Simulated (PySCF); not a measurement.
# Propanenitrile, 2,2-dimethyl- (C₅H₉N): geometry, NMR shifts, spin-spin couplings, electronic excitations and core binding energies

Wanted: the NMR shifts, spin-spin couplings, electronic excitations and core binding energies of Propanenitrile, 2,2-dimethyl- (C₅H₉N) (`CC(C)(C)C#N`), by calculation.

Computed with PySCF 2.14.0, with density-fitted response routines of our own, on a single molecule in the gas phase. Atoms count from 0, in the outputs and in this text.

## (1) The starting structure

15 atoms, charge 0, multiplicity 1; geometry from: MMFF94s.

Bonds of the start (Å): C0–C1 1.53, C1–C2 1.53, C1–C3 1.53, C1–C4 1.48, C4–N5 1.16, C0–H6 1.10, C0–H7 1.10, C0–H8 1.10, C2–H9 1.10, C2–H10 1.10, C2–H11 1.10, C3–H12 1.10, C3–H13 1.10, C3–H14 1.10.

## (2) Geometry optimisation at PBE0-D3(BJ)/def2-SVP

The job: settings as JSON, then the geometry in Å.

```
{"job": {"xc": "PBE0", "basis": "def2-SVP", "d3": "d3bj", "grid": 1, "kind": "geom"}, "charge": 0, "multiplicity": 1}
C      0.500633     1.321592     0.434036
C     -0.070499    -0.080458     0.181509
C     -1.230168     0.009364    -0.819893
C      1.028971    -0.989225    -0.385073
C     -0.565571    -0.645460     1.456127
N     -0.953917    -1.088661     2.455968
H     -0.261222     1.994574     0.845352
H      1.329395     1.291489     1.151500
H      0.876985     1.769542    -0.492603
H     -1.664191    -0.978141    -1.017295
H     -0.896338     0.425078    -1.777338
H     -2.036189     0.648859    -0.440570
H      1.871216    -1.078292     0.311490
H      0.652591    -2.002209    -0.571374
H      1.418305    -0.598050    -1.331837
```

Started as:

```sh
> OMP_NUM_THREADS=1 python probes_run.py task.json out
```

This one command runs all jobs of the session in turn.

**Question.** This job is followed by: GIAO PBE0/pcSseg-1 NMR shielding, non-relativistic, gas phase; B3LYP/pcJ-1 indirect spin-spin coupling, non-relativistic, gas phase; TDDFT CAM-B3LYP/def2-SVPD, vertical, gas phase, core orbitals frozen in the response; GIAO B97-2/pcSseg-2 NMR shielding, non-relativistic, gas phase; delta-SCF UKS SCAN, pcX-2 on the ionised atom, pcseg-1 elsewhere, spin-free X2C. Predict these results of the whole session: point group; rotational constants (main isotopes); ¹³C shifts against TMS (PBE0/pcSseg-1, means over atoms taken as alike); ¹H shifts against TMS (PBE0/pcSseg-1, means over atoms taken as alike); ¹⁵N shifts against NH3 (PBE0/pcSseg-1); largest coupling of the table (B3LYP/pcJ-1); lowest singlet (CAM-B3LYP/def2-SVPD); brightest single state of those computed; lowest triplet; vertical ionisation energy (ΔSCF); C1s binding energies, SCAN/pcX-2; N1s binding energies, SCAN/pcX-2; range of the shift of N5.

The runs gave:

| quantity | value |
| --- | --- |
| point group | C3v |
| rotational constants (main isotopes) | 4.53, 2.76, 2.76 GHz |
| ¹³C shifts against TMS (PBE0/pcSseg-1, means over atoms taken as alike) | 130.6, 30.4, 27.5 ppm |
| ¹H shifts against TMS (PBE0/pcSseg-1, means over atoms taken as alike) | 1.26 ppm |
| ¹⁵N shifts against NH3 (PBE0/pcSseg-1) | 298.7 ppm |
| measured, and computed on the same scale | C1 δ 28.1, 27.5; C0 δ 28.5, 30.4; H6 δ 1.37, 1.26 ppm |
| largest coupling of the table (B3LYP/pcJ-1) | ¹J(C,H) C0–H6, 136.2 Hz |
| lowest singlet (CAM-B3LYP/def2-SVPD) | 7.73 eV (160 nm), f = 0.000 |
| brightest single state of those computed | state 4, 8.84 eV, f = 0.062 |
| lowest triplet | 6.36 eV |
| vertical ionisation energy (ΔSCF) | 11.59 eV |
| C1s binding energies, SCAN/pcX-2 | C1 292.21, C4 291.94, C0 291.12 eV |
| N1s binding energies, SCAN/pcX-2 | N5 404.79 eV |
| range of the shift of N5 | 285.2 to 298.7 ppm |

What this shows: At PBE0/pcSseg-1: The widest tensor belongs to N5: span 475 ppm, with a paramagnetic part of -374 ppm. The one measured ¹H shift is missed by -0.11 ppm (computed less measured, unscaled). Vibration, temperature and solvent are missing from the calculation, and it holds one conformer, so part of the miss against the measured shifts is not the functional's. Of the pairs tabulated at B3LYP/pcJ-1, C0–H6 (mean over like pairs) couples most strongly (136.2 Hz; Fermi contact 134.5 Hz). The lowest singlet, at 7.73 eV, is HOMO→LUMO+1 0.22, HOMO−1→LUMO+2 0.22 and is dark; of the 10 states computed, the strongest absorption comes from states 4 to 5 together at 8.84 eV. The lowest triplet lies 1.37 eV below the lowest singlet (triplets in Tamm-Dancoff, singlets in full TDDFT). The orbital energy would give 10.66 eV for ionisation, ΔSCF gives 11.59 eV. The dipole moment, 4.17 D, compares with 3.95 D measured (one conformer here). C1 (quaternary sp3 carbon α to a nitrile) binds its C1s electron 1.09 eV more tightly than C0 (methyl carbon). Across the 2 runs the shift of N5 moves most, between 285.2 (B97-2/pcSseg-2) and 298.7 ppm (PBE0/pcSseg-1). Part of that comes from the computed reference.

**Sources of the measured values.**

From Pretsch, Buehlmann, Badertscher, Structure Determination of Organic Compounds, 4th ed. (2009), for a solution: ¹³C shift of C1 against TMS 28.1 ppm; ¹³C shift of C0, C2, C3 against TMS 28.5 ppm; ¹H shift of H6, H7, H8, H9, H10 and 4 more against TMS 1.37 ppm.

NIST CCCBDB Release 22 (SRD 101), experimental dipoles reports, for the gas: dipole moment 3.95 D.

NIST CCCBDB Release 22 (SRD 101), experimental polarizabilities reports, for the gas: polarisability 9.591 Å³.

Run times: 6 timed runs behind this (inputs of 15 atoms) took 15 s to 2.4 min of wall time each (median 46 s), on one thread (processor not recorded). Among them: PBE0/pcSseg-1 NMR shielding, 15 s; B3LYP/pcJ-1 indirect spin-spin coupling, 43 s; PBE0-D3(BJ)/def2-SVP geometry optimisation, 48 s; B97-2/pcSseg-2 NMR shielding, 51 s; TDDFT CAM-B3LYP/def2-SVPD, 2.4 min. Each time covers all that its run computed.
